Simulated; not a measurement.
# PHS (singlet): correlated methods under varied settings at a displaced geometry (v2)

What do other methods and options give for PHS (singlet) at this geometry, and how long do they take?

Method: the settings change from run to run; program: unnamed code, Gaussian basis.

12 further runs of the same task are left out: 1 for a mislabelled method, 5 that didn't finish, 6 set aside as unsound or not needed.

## 1. The system

The geometry is a PBE0/def2-TZVP stationary point (not a proven minimum) with its atoms shifted at random (size 0.100 Å).

3 atoms, charge 0, spin multiplicity 1.

Atoms are counted from 1 here; the program's logs count them from 0.

Bond lengths: P1–S2 1.953 Å, S2–H3 1.347 Å. Angles: P1–S2–H3 107.6°.

## 2. CCSD on RHF/def2-mTZVP

File in.yaml:

```yaml
crystal:
  periodic: [false, false, false]
  atoms:
    - {symbol: P, position_ang: [0.083933, 0.033805, 1.011266]}
    - {symbol: S, position_ang: [-0.080941, -0.069927, -0.932395]}
    - {symbol: H, position_ang: [-0.004321, 1.185737, -1.414230]}
basis:
  gaussian: {orbitals: def2-mTZVP}
magnetization: {spin_polarized: false}
correlation: {method: ccsd, electrons: all}
```

Launch:

```
dft run in.yaml --threads 1 --pin off --events-out ev --progress --plain --max-ram 2393MiB
```

Log:

```text
Functional definition: HF
  name "HF"
  cite "Fock, Z. Phys. 61, 126 (1930) doi:10.1007/BF01340294"
  parent pbe
  exchange = exact_x
  correlation = 0
404 factors; integrals over basis functions are off by at most 9.1e-4 eV
mean field evaluation 1: about -20103.0949 eV, gradient 1.0e1 eV
mean field evaluation 2: about -20103.0999 eV, gradient 1.0e1 eV
mean field evaluation 4: about -20103.6651 eV, gradient 1.5e0 eV
mean field evaluation 8: about -20103.6829 eV, gradient 1.1e-3 eV
mean field evaluation 16: about -20103.6762 eV, gradient 2.0e-1 eV
mean field evaluation 32: about -20101.8147 eV, gradient 1.4e0 eV
mean field -20103.68292103 eV, -738.7967205821 hartree, gradient 2.4e-6 eV, S^2 0.000000; 1 other end points of the search recorded, 0 dependent functions left out; unrestricted orbitals would lower it
determinant -20103.68292103 eV, -738.7967205821 hartree, with singles and doubles -20112.18878323 eV, -739.1093052524 hartree
determinant -20101.83046493 eV, -738.7286440763 hartree, with singles and doubles -20110.27238467 eV, -739.0388789044 hartree
reference -20103.68292103 eV, -738.7967205821 hartree; 16, 16 occupied and 31, 31 virtual orbitals, 404 factors
second order -7.67980830 eV of doubles, -0.00000000 eV of singles
cycle   1  -8.50604660 eV  change   -1.8e-4 eV  update   1.2e-3
cycle   2  -8.50629980 eV  change   -2.5e-4 eV  update   8.0e-4
cycle   3  -8.50602500 eV  change    2.7e-4 eV  update   4.3e-4
cycle   4  -8.50623568 eV  change   -2.1e-4 eV  update   2.0e-4
cycle   5  -8.50651020 eV  change   -2.7e-4 eV  update   5.0e-5
cycle   6  -8.50653149 eV  change   -2.1e-5 eV  update   2.4e-5
Total energy: -20112.18945251 eV, -739.1093298482 hartree
```

Wall time 1.4 s (1 thread of Arm Neoverse V1, shared host).

From the report: correlation -8.5065 eV; T1 0.014; largest double amplitude 0.08.

## 3. BCCD(T)/def2-SVPD

in.yaml: that of step 2 with these lines changed.

```diff
@@ -7,4 +7,6 @@
 basis:
-  gaussian: {orbitals: def2-mTZVP}
+  gaussian: {orbitals: def2-SVPD}
 magnetization: {spin_polarized: false}
-correlation: {method: ccsd, electrons: all}
+hamiltonian: {xc: {name: PBE0}}
+correlation: {method: bccd_t, electrons: outside_noble_gas}
+scf: {lower_state_search: full}
```

The command is unchanged.

Log, cut to the lines that bear on the results:

```text
Functional definition: PBE0
  name "PBE0"
  cite "Adamo & Barone, J. Chem. Phys. 110, 6158 (1999) doi:10.1063/1.478522"
  cite "Perdew, Burke & Ernzerhof, Phys. Rev. Lett. 77, 3865 (1996) doi:10.1103/PhysRevLett.77.3865"
  parent pbe
[...]
541 factors; integrals over basis functions are off by at most 1.1e-3 eV
[...]
mean field -20125.22919740 eV, -739.5885316342 hartree, gradient 3.9e-6 eV, S^2 0.000000; 0 other end points of the search recorded, 0 dependent functions left out; unrestricted orbitals would lower it
10 core orbitals not correlated: weight in the atoms' cores, before any rotation towards them, 1.000 or more for the frozen orbitals, at most 0.000 for the correlated occupied ones
reference -20097.11042766 eV, -738.5551859057 hartree; 6, 6 occupied and 43, 43 virtual orbitals, 541 factors
second order -7.09187885 eV of doubles, -0.18274040 eV of singles
cycle   1  -7.53064586 eV  change   -2.6e-1 eV  update   8.7e-2
[...]
cycle  12  -7.84561425 eV  change   -7.4e-6 eV  update   6.5e-6
perturbative correction -0.35300402 eV, -0.0129726583 hartree
Total energy: -20105.30904593 eV, -738.8564795699 hartree
```

Run time: 1.8 s. Hardware: 1 thread of Arm Neoverse V1, shared host.

From the report: correlation -8.1986 eV; largest double amplitude 0.08.

## 4. MP2 on RHF/cc-pVDZ

File in.yaml:

```yaml
crystal:
  periodic: [false, false, false]
  atoms:
    - {symbol: P, position_ang: [0.083933, 0.033805, 1.011266]}
    - {symbol: S, position_ang: [-0.080941, -0.069927, -0.932395]}
    - {symbol: H, position_ang: [-0.004321, 1.185737, -1.414230]}
basis:
  gaussian: {orbitals: cc-pVDZ, point_charges: [{charge: 0.50, position_ang: [3.850, -0.157, 0.308]}]}
magnetization: {spin_polarized: false}
hamiltonian: {pseudopotentials: {relativity: scalar}}
correlation: {method: mp2, electrons: outside_noble_gas}
scf: {lower_state_search: full}
```

Same command.

Log:

```text
Functional definition: HF
  name "HF"
  cite "Fock, Z. Phys. 61, 126 (1930) doi:10.1007/BF01340294"
  parent pbe
  exchange = exact_x
  correlation = 0
430 factors; integrals over basis functions are off by at most 1.2e-3 eV
mean field evaluation 1: about -20149.0655 eV, gradient 1.0e1 eV
mean field evaluation 2: about -20149.0698 eV, gradient 1.0e1 eV
mean field evaluation 4: about -20149.6080 eV, gradient 1.5e0 eV
mean field evaluation 8: about -20149.6255 eV, gradient 9.8e-4 eV
mean field evaluation 16: about -20149.6224 eV, gradient 5.1e-1 eV
mean field -20149.62551721 eV, -740.4850798507 hartree, gradient 1.2e-6 eV, S^2 0.000000; 2 other end points of the search recorded, 0 dependent functions left out; unrestricted orbitals would lower it
10 core orbitals not correlated: weight in the atoms' cores, before any rotation towards them, 1.000 or more for the frozen orbitals, at most 0.000 for the correlated occupied ones
reference -20149.62551721 eV, -740.4850798507 hartree; 6, 6 occupied and 25, 25 virtual orbitals, 430 factors
second order -6.34559025 eV of doubles, -0.00000000 eV of singles
Total energy: -20155.97110745 eV, -740.7182759910 hartree
Relativity: scalar
```

It took 0.36 s on 1 thread of Arm Neoverse V1, shared host.

## 5. CCSD(T) on RHF/def2-SVP

File in.yaml:

```yaml
crystal:
  periodic: [false, false, false]
  atoms:
    - {symbol: P, position_ang: [0.083933, 0.033805, 1.011266]}
    - {symbol: S, position_ang: [-0.080941, -0.069927, -0.932395]}
    - {symbol: H, position_ang: [-0.004321, 1.185737, -1.414230]}
basis:
  gaussian: {orbitals: def2-SVP, fitting: {mean_field: def2-universal-jkfit}}
magnetization: {spin_polarized: false}
correlation: {method: ccsd_t, electrons: outside_noble_gas}
```

Launched as before.

Log, cut to the lines that bear on the results:

```text
Functional definition: HF
  name "HF"
  cite "Fock, Z. Phys. 61, 126 (1930) doi:10.1007/BF01340294"
  parent pbe
[...]
274 factors; integrals over basis functions are off by at most 3.4e-1 eV
[...]
mean field -20097.18642895 eV, -738.5579789018 hartree, gradient 1.6e-6 eV, S^2 0.000000; 1 other end points of the search recorded, 0 dependent functions left out; unrestricted orbitals would lower it
[...]
determinant -20097.18642895 eV, -738.5579789018 hartree, with singles and doubles -20104.30589131 eV, -738.8196143176 hartree
determinant -20095.28503596 eV, -738.4881039982 hartree, with singles and doubles -20102.33076380 eV, -738.7470297206 hartree
10 core orbitals not correlated: weight in the atoms' cores, before any rotation towards them, 1.000 or more for the frozen orbitals, at most 0.000 for the correlated occupied ones
reference -20097.18642895 eV, -738.5579789018 hartree; 6, 6 occupied and 25, 25 virtual orbitals, 274 factors
second order -6.20667208 eV of doubles, -0.00000000 eV of singles
cycle   1  -7.11966962 eV  change   -2.1e-4 eV  update   1.3e-3
[...]
cycle   8  -7.12013621 eV  change    9.5e-6 eV  update   3.2e-6
perturbative correction -0.26568539 eV, -0.0097637581 hartree
Total energy: -20104.57225056 eV, -738.8294028395 hartree
```

Wall time 0.51 s (1 thread of Arm Neoverse V1, shared host).

From the report: correlation -7.3858 eV; T1 0.023; largest double amplitude 0.09.

## 6. HF/def2-SVP

in.yaml: that of step 5 with these lines changed.

```diff
@@ -7,4 +7,5 @@
 basis:
-  gaussian: {orbitals: def2-SVP, fitting: {mean_field: def2-universal-jkfit}}
+  gaussian: {orbitals: def2-SVP}
 magnetization: {spin_polarized: false}
-correlation: {method: ccsd_t, electrons: outside_noble_gas}
+hamiltonian: {xc: hf}
+output: {forces: true, orbitals: {seedname: orbitals}}
```

Launched as before.

Log, cut to the lines that bear on the results:

```text
Functional definition: HF
  name "HF"
  cite "Fock, Z. Phys. 61, 126 (1930) doi:10.1007/BF01340294"
  parent pbe
[...]
372 factors; integrals over basis functions are off by at most 1.5e-3 eV
[...]
mean field -20097.18787578 eV, -738.5580320715 hartree, gradient 7.4e-6 eV, S^2 0.000000; 0 other end points of the search recorded, 0 dependent functions left out
[...]
reference -20097.18787578 eV, -738.5580320715 hartree; 16, 16 occupied and 25, 25 virtual orbitals, 372 factors
Total energy: -20097.18787578 eV, -738.5580320715 hartree
Atom 0 at     0.083933     0.033805     1.011266 Å, force     0.087829     0.149803     0.926938 eV/Å
Atom 1 at    -0.080941    -0.069927    -0.932395 Å, force    -0.108815    -0.290279    -1.028340 eV/Å
Atom 2 at    -0.004321     1.185737    -1.414230 Å, force     0.020986     0.140476     0.101402 eV/Å
Dipole moment:     0.004369     0.211257    -0.187677 e Å
```

It took 0.24 s on 1 thread of Arm Neoverse V1, shared host.

## 7. CCSD(T) on RHF/cc-pVDZ

in.yaml: that of step 6 with these lines changed.

```diff
@@ -7,5 +7,6 @@
 basis:
-  gaussian: {orbitals: def2-SVP}
+  gaussian: {orbitals: cc-pVDZ}
 magnetization: {spin_polarized: false}
-hamiltonian: {xc: hf}
-output: {forces: true, orbitals: {seedname: orbitals}}
+correlation: {method: ccsd_t, electrons: outside_noble_gas}
+accuracy: high
+output: {forces: true}
```

Same command.

Log, cut to the lines that bear on the results:

```text
Functional definition: HF
  name "HF"
  cite "Fock, Z. Phys. 61, 126 (1930) doi:10.1007/BF01340294"
  parent pbe
[...]
843 factors; integrals over basis functions are off by at most 3.8e-9 eV
[...]
mean field -20103.68645837 eV, -738.7968505771 hartree, gradient 7.8e-8 eV, S^2 0.000000; 1 other end points of the search recorded, 0 dependent functions left out; unrestricted orbitals would lower it
determinant -20103.68645837 eV, -738.7968505771 hartree, with singles and doubles -20110.91074347 eV, -739.0623381575 hartree
determinant -20101.79915020 eV, -738.7274932810 hartree, with singles and doubles -20108.95986644 eV, -738.9906447490 hartree
10 core orbitals not correlated: weight in the atoms' cores, before any rotation towards them, 1.000 or more for the frozen orbitals, at most 0.000 for the correlated occupied ones
reference -20103.68645837 eV, -738.7968505771 hartree; 6, 6 occupied and 25, 25 virtual orbitals, 843 factors
second order -6.32126559 eV of doubles, -0.00000000 eV of singles
cycle   1  -7.22443952 eV  change   -1.5e-4 eV  update   1.2e-3
[...]
cycle  20  -7.22485443 eV  change   8.0e-11 eV  update  2.3e-10
perturbative correction -0.26565551 eV, -0.0097626599 hartree
[...]
Total energy: -20111.17696832 eV, -739.0721217403 hartree
Atom 0 at     0.083933     0.033805     1.011266 Å, force     0.135213     0.111306     1.563899 eV/Å
Atom 1 at    -0.080941    -0.069927    -0.932395 Å, force    -0.193280    -1.006472    -1.263494 eV/Å
Atom 2 at    -0.004321     1.185737    -1.414230 Å, force     0.058067     0.895166    -0.300405 eV/Å
Dipole moment:    -0.003597     0.174337    -0.244983 e Å
```

Run time: 2.7 s. Hardware: 1 thread of Arm Neoverse V1, shared host.

From the report: correlation -7.4905 eV; T1 0.023; largest double amplitude 0.09.

## 8. BCCD on UHF/def2-SVPD

File in.yaml:

```yaml
crystal:
  periodic: [false, false, false]
  atoms:
    - {symbol: P, position_ang: [0.083933, 0.033805, 1.011266]}
    - {symbol: S, position_ang: [-0.080941, -0.069927, -0.932395]}
    - {symbol: H, position_ang: [-0.004321, 1.185737, -1.414230]}
basis:
  gaussian: {orbitals: def2-SVPD}
magnetization: {spin_polarized: true, initial_magnetization: 0}
correlation: {method: bccd, electrons: outside_noble_gas}
accuracy: high
```

The command is unchanged.

Log, cut to the lines that bear on the results:

```text
Functional definition: HF
  name "HF"
  cite "Fock, Z. Phys. 61, 126 (1930) doi:10.1007/BF01340294"
  parent pbe
[...]
1032 factors; integrals over basis functions are off by at most 3.6e-9 eV
[...]
mean field -20098.01896567 eV, -738.5885740619 hartree, gradient 8.1e-8 eV, S^2 0.916091; 10 other end points of the search recorded, 0 dependent functions left out
determinant -20098.01896567 eV, -738.5885740619 hartree, with singles and doubles -20105.10946805 eV, -738.8491452180 hartree
determinant -20097.88884578 eV, -738.5837922441 hartree, with singles and doubles -20104.87815908 eV, -738.8406447703 hartree
determinant -20098.01896567 eV, -738.5885740619 hartree, with singles and doubles -20105.13355224 eV, -738.8500302959 hartree
determinant -20097.88884578 eV, -738.5837922441 hartree, with singles and doubles -20104.90020728 eV, -738.8414550267 hartree
10 core orbitals not correlated: weight in the atoms' cores, before any rotation towards them, 1.000 or more for the frozen orbitals, at most 0.000 for the correlated occupied ones
reference -20098.01896567 eV, -738.5885740619 hartree; 6, 6 occupied and 43, 43 virtual orbitals, 1032 factors
second order -6.10871702 eV of doubles, -0.00000000 eV of singles
cycle   1  -7.09556606 eV  change    1.9e-2 eV  update   2.2e-2
[...]
cycle  30  -7.09108595 eV  change  -8.9e-10 eV  update  9.9e-10
Total energy: -20105.11005163 eV, -738.8491666642 hartree
```

Run time: 20 s. Hardware: 1 thread of Arm Neoverse V1, shared host; peak memory 0.33 GiB.

From the report: ⟨S²⟩ of the determinant 0.916 (pure singlet: 0.00); correlation -7.0911 eV; largest double amplitude 0.05. The determinant is far from a pure spin state, so its energy mixes those of several spin states (harmless only where they are near-degenerate, as at dissociation).

## 9. BCCD(T) on UHF/6-31G*

in.yaml: that of step 8 with these lines changed.

```diff
@@ -7,5 +7,5 @@
 basis:
-  gaussian: {orbitals: def2-SVPD}
+  gaussian: {orbitals: "6-31G*"}
 magnetization: {spin_polarized: true, initial_magnetization: 0}
-correlation: {method: bccd, electrons: outside_noble_gas}
-accuracy: high
+correlation: {method: bccd_t, electrons: all, diis_vectors: 1}
+output: {forces: true}
```

Launched as before.

Log, cut to the lines that bear on the results:

```text
Functional definition: HF
  name "HF"
  cite "Fock, Z. Phys. 61, 126 (1930) doi:10.1007/BF01340294"
  parent pbe
[...]
366 factors; integrals over basis functions are off by at most 8.8e-4 eV
[...]
mean field -20103.03851360 eV, -738.7730390459 hartree, gradient 1.5e-6 eV, S^2 0.897068; 11 other end points of the search recorded, 0 dependent functions left out
determinant -20103.03851360 eV, -738.7730390459 hartree, with singles and doubles -20109.77421594 eV, -739.0205715412 hartree
determinant -20102.90563805 eV, -738.7681559594 hartree, with singles and doubles -20109.55776436 eV, -739.0126170923 hartree
determinant -20103.03851360 eV, -738.7730390459 hartree, with singles and doubles -20109.77834441 eV, -739.0207232599 hartree
determinant -20102.90563805 eV, -738.7681559594 hartree, with singles and doubles -20109.57441490 eV, -739.0132289883 hartree
reference -20103.03851360 eV, -738.7730390459 hartree; 16, 16 occupied and 24, 24 virtual orbitals, 366 factors
second order -5.82947083 eV of doubles, -0.00000000 eV of singles
cycle   1  -6.72068140 eV  change    1.9e-2 eV  update   1.7e-2
[...]
cycle   2  -6.71932114 eV  change   -2.6e-8 eV  update   1.5e-7
perturbative correction -0.25744075 eV, -0.0094607729 hartree
WARN: the results are in doubt because among natural orbitals full CI differs from the method by +0.144 eV
[...]
Total energy: -20110.01527549 eV, -739.0294303163 hartree
Atom 0 at     0.083933     0.033805     1.011266 Å, force     0.192760     0.200875     2.181096 eV/Å
Atom 1 at    -0.080941    -0.069927    -0.932395 Å, force    -0.232860    -0.686750    -2.125406 eV/Å
Atom 2 at    -0.004321     1.185737    -1.414230 Å, force     0.040099     0.485875    -0.055690 eV/Å
Dipole moment:     0.006331     0.229878    -0.184490 e Å
In doubt: among natural orbitals full CI differs from the method by +0.144 eV
```

Wall time 53 s (1 thread of Arm Neoverse V1, shared host); peak memory 0.32 GiB.

From the report: ⟨S²⟩ of the determinant 0.897 (pure singlet: 0.00); correlation -6.9768 eV; largest double amplitude 0.06. The determinant is far from a pure spin state, so its energy mixes those of several spin states (harmless only where they are near-degenerate, as at dissociation). The program marks this result as in doubt; its last lines say why.

## 10. The runs in one table

 † marks a result that the program doubts.

```
                                                     level         correlated  functions  energy (eV)    time
                                    CCSD on RHF/def2-mTZVP                all         47  -20112.1895   1.4 s
                      BCCD(T)/def2-SVPD (on PBE0 orbitals)  outside noble gas         59  -20105.3090   1.8 s
MP2 on RHF/cc-pVDZ (beside a point charge, relativity set)  outside noble gas         41  -20155.9711  0.36 s
                                   CCSD(T) on RHF/def2-SVP  outside noble gas         41  -20104.5723  0.51 s
                                               HF/def2-SVP                            41  -20097.1879  0.24 s
                                    CCSD(T) on RHF/cc-pVDZ  outside noble gas         41  -20111.1770   2.7 s
                                     BCCD on UHF/def2-SVPD  outside noble gas         59  -20105.1101    20 s
                                   BCCD(T) on UHF/6-31G* †                all         40  -20110.0153    53 s
```

## 11. Outcome

| quantity | value |
| --- | --- |
| runs | 8 |
| quickest | HF/def2-SVP, 0.24 s |
| slowest | BCCD(T) on UHF/6-31G* †, 53 s |

What this shows: Total energies in different bases, with other cores or another treatment of relativity can't be set against each other. BCCD(T) on UHF/6-31G* † took 219 times as long as HF/def2-SVP; the jobs differ in more than the method.
